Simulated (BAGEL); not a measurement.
# C3H4O (cyclopropanone): HF/3-21G (density fitting with cc-pvqz-jkfit)

What is the vertical ionisation energy of C3H4O (cyclopropanone) at HF/3-21G (density fitting with cc-pvqz-jkfit)? 

The results are computed with BAGEL 1.2.2.

2 further runs of the same task are left out: 2 set aside as unsound or not needed.

**The experiment to reproduce.**

From NIST CCCBDB, for the gas: dipole moment 2.67 D.

How close the calculation comes is told below.

### 1 The molecule

C3H4O: 8 atoms, total charge 0, spin state singlet. SMILES: `O=C1CC1`. Geometry: relaxed at PBE0-D4/def2-TZVP.

Bond lengths: O1–C2 1.191 Å, C2–C3 1.461 Å, C2–C4 1.461 Å, C3–C4 1.559 Å, C3–H5 1.085 Å, C3–H6 1.085 Å, C4–H7 1.085 Å, C4–H8 1.085 Å. Some angles: O1–C2–C3 147.8°, O1–C2–C4 147.8°, C3–C2–C4 64.5°, C2–C3–C4 57.8°, C2–C4–C3 57.8°, C2–C3–H5 118.8°, C2–C3–H6 118.8°, C4–C3–H5 117.6°, C4–C3–H6 117.6°, C2–C4–H7 118.8°.

### 2 The energy at HF/3-21G (density fitting with cc-pvqz-jkfit)

Contents of input.json:

```json
{ "bagel" : [

{
  "title" : "molecule",
  "basis" : "3-21g",
  "df_basis" : "cc-pvqz-jkfit",
  "angstrom" : true,
  "geometry" : [
    { "atom" : "O", "xyz" : [   -1.866360,    0.508710,    0.864370 ] },
    { "atom" : "C", "xyz" : [   -0.817550,    0.222830,    0.378650 ] },
    { "atom" : "C", "xyz" : [    0.531030,    0.648400,    0.010540 ] },
    { "atom" : "C", "xyz" : [    0.011210,   -0.796200,   -0.261680 ] },
    { "atom" : "H", "xyz" : [    0.656030,    1.307070,   -0.842670 ] },
    { "atom" : "H", "xyz" : [    1.269970,    0.777560,    0.794590 ] },
    { "atom" : "H", "xyz" : [   -0.199200,   -1.069440,   -1.290510 ] },
    { "atom" : "H", "xyz" : [    0.414850,   -1.598930,    0.346710 ] }
  ]
},
{ "title" : "hf" },
{ "title" : "print", "file" : "orbitals.molden", "orbitals" : true }

]}
```

The run is started by

```
$ BAGEL_NUM_THREADS=1 BAGEL input.json > input.out
```

The program printed:

```text
* using 1 threads per process

  ===============================================================
  ===============================================================

  *** Geometry ***

  { "atom" : "O", "xyz" : [     -3.526909,      0.961323,      1.633423 ] },
  { "atom" : "C", "xyz" : [     -1.544946,      0.421088,      0.715545 ] },
  { "atom" : "C", "xyz" : [      1.003501,      1.225298,      0.019918 ] },
  { "atom" : "C", "xyz" : [      0.021184,     -1.504600,     -0.494504 ] },
  { "atom" : "H", "xyz" : [      1.239717,      2.470004,     -1.592416 ] },
  { "atom" : "H", "xyz" : [      2.399895,      1.469375,      1.501557 ] },
  { "atom" : "H", "xyz" : [     -0.376433,     -2.020949,     -2.438710 ] },
  { "atom" : "H", "xyz" : [      0.783953,     -3.021540,      0.655187 ] },

  Number of auxiliary basis functions:      628

  Since a DF basis is specified, we compute 2- and 3-index integrals:
    o Being stored without compression. Storage requirement is 0.010 GB

  Number of basis functions:       44
  Number of electrons      :       30

    * METHOD: MOLECULE                             0.26

  *** RHF ***

  === Nuclear Repulsion ===
   109.3227153281

      * DIIS with orbital gradients will be used.

  === RHF iteration (3-21g) ===
      0       -189.52001004          0.02823926           0.03
      1       -189.59500043          0.02120333           0.03
      2       -189.64982372          0.00296481           0.03
      3       -189.65222766          0.00102890           0.03
      4       -189.65260495          0.00041539           0.03
      5       -189.65270792          0.00009622           0.03
      6       -189.65271092          0.00002301           0.03
      7       -189.65271109          0.00000741           0.03
      8       -189.65271110          0.00000241           0.03
      9       -189.65271111          0.00000067           0.03
     10       -189.65271111          0.00000025           0.03
     11       -189.65271111          0.00000008           0.03
     12       -189.65271111          0.00000003           0.03
     13       -189.65271111          0.00000001           0.03
     14       -189.65271111          0.00000000           0.03
    * SCF iteration converged.

    * Permanent dipole moment:
           (   -1.036522,     0.282529,     0.480039) a.u.

    * METHOD: HF                                   0.53

    * METHOD: PRINT                                0.00

  ===============================================================
```

Run time: 0.96 s. Hardware: 1 thread of Arm Neoverse V2, shared host.

### 3 The doublet cation, same level

input.json, as its differences from that of step 2:

```diff
@@ -18,4 +18,12 @@
 },
-{ "title" : "hf" },
-{ "title" : "print", "file" : "orbitals.molden", "orbitals" : true }
+{
+  "title" : "uhf",
+  "charge" : 1,
+  "nopen" : 1
+},
+{
+  "title" : "print",
+  "file" : "orbitals.molden",
+  "orbitals" : true
+}
```

The run is started by

```
$ BAGEL_NUM_THREADS=1 BAGEL input.json > input.out
```

The program printed:

```text
* using 1 threads per process

  ===============================================================
  ===============================================================

  *** Geometry ***

  { "atom" : "O", "xyz" : [     -3.526909,      0.961323,      1.633423 ] },
  { "atom" : "C", "xyz" : [     -1.544946,      0.421088,      0.715545 ] },
  { "atom" : "C", "xyz" : [      1.003501,      1.225298,      0.019918 ] },
  { "atom" : "C", "xyz" : [      0.021184,     -1.504600,     -0.494504 ] },
  { "atom" : "H", "xyz" : [      1.239717,      2.470004,     -1.592416 ] },
  { "atom" : "H", "xyz" : [      2.399895,      1.469375,      1.501557 ] },
  { "atom" : "H", "xyz" : [     -0.376433,     -2.020949,     -2.438710 ] },
  { "atom" : "H", "xyz" : [      0.783953,     -3.021540,      0.655187 ] },

  Number of auxiliary basis functions:      628

  Since a DF basis is specified, we compute 2- and 3-index integrals:
    o Being stored without compression. Storage requirement is 0.010 GB

  Number of basis functions:       44
  Number of electrons      :       30

    * METHOD: MOLECULE                             0.27

  *** Open-shell HF ***

  === Nuclear Repulsion ===
   109.3227153281

      * DIIS with orbital gradients will be used.

  === UHF iteration (3-21g) ===
      0       -189.16135974          0.05665064           0.06
      1       -189.21758720          0.05834298           0.06
      2       -189.23583950          0.05277739           0.06
      3       -189.32860232          0.00455565           0.06
      4       -189.33395497          0.00369269           0.06
      5       -189.33914097          0.00249716           0.06
      6       -189.34252424          0.00083514           0.06
      7       -189.34258409          0.00036384           0.06
      8       -189.34264286          0.00004481           0.06
      9       -189.34265745          0.00003512           0.06
     10       -189.34266290          0.00001984           0.06
     11       -189.34266817          0.00001605           0.06
     12       -189.34267263          0.00001223           0.06
     13       -189.34267846          0.00000606           0.06
     14       -189.34267945          0.00000260           0.06
     15       -189.34267945          0.00000112           0.06
     16       -189.34267945          0.00000023           0.06
     17       -189.34267946          0.00000023           0.06
     18       -189.34267946          0.00000009           0.06
     19       -189.34267946          0.00000005           0.06
     20       -189.34267946          0.00000002           0.06
     21       -189.34267946          0.00000001           0.06
     22       -189.34267946          0.00000001           0.06
    * SCF iteration converged.

    * S^2 (UHF) is 0.7960

    * Permanent dipole moment:
           (   -0.738587,     0.201317,     0.342049) a.u.

    * METHOD: UHF                                  1.49

    * METHOD: PRINT                                0.00

  ===============================================================
```

Run time: 1.9 s. Hardware: 1 thread of Arm Neoverse V2, shared host.

### 4 What came out

Level: HF/3-21G (density fitting with cc-pvqz-jkfit).

```
                                          quantity          value
                       singlet C3H4O: total energy  -189.65271 Eh
                      singlet C3H4O: dipole moment         2.99 D
                        singlet C3H4O: HOMO energy      -10.37 eV
                        singlet C3H4O: LUMO energy        3.86 eV
                      singlet C3H4O: HOMO–LUMO gap       14.24 eV
                      doublet cation: total energy  -189.34268 Eh
                              doublet cation: ⟨S²⟩          0.796
vertical ionisation energy (to the doublet cation)       8.436 eV
```

In words: The vertical ionisation energy comes to 8.44 eV (814 kJ/mol). −ε(HOMO) before ionisation, 10.37 eV, is 1.94 eV above this ionisation energy. At HF/3-21G: Experiment gives 2.67 D for the dipole moment (NIST CCCBDB), so the computed value is 0.32 D (12 %) too high.
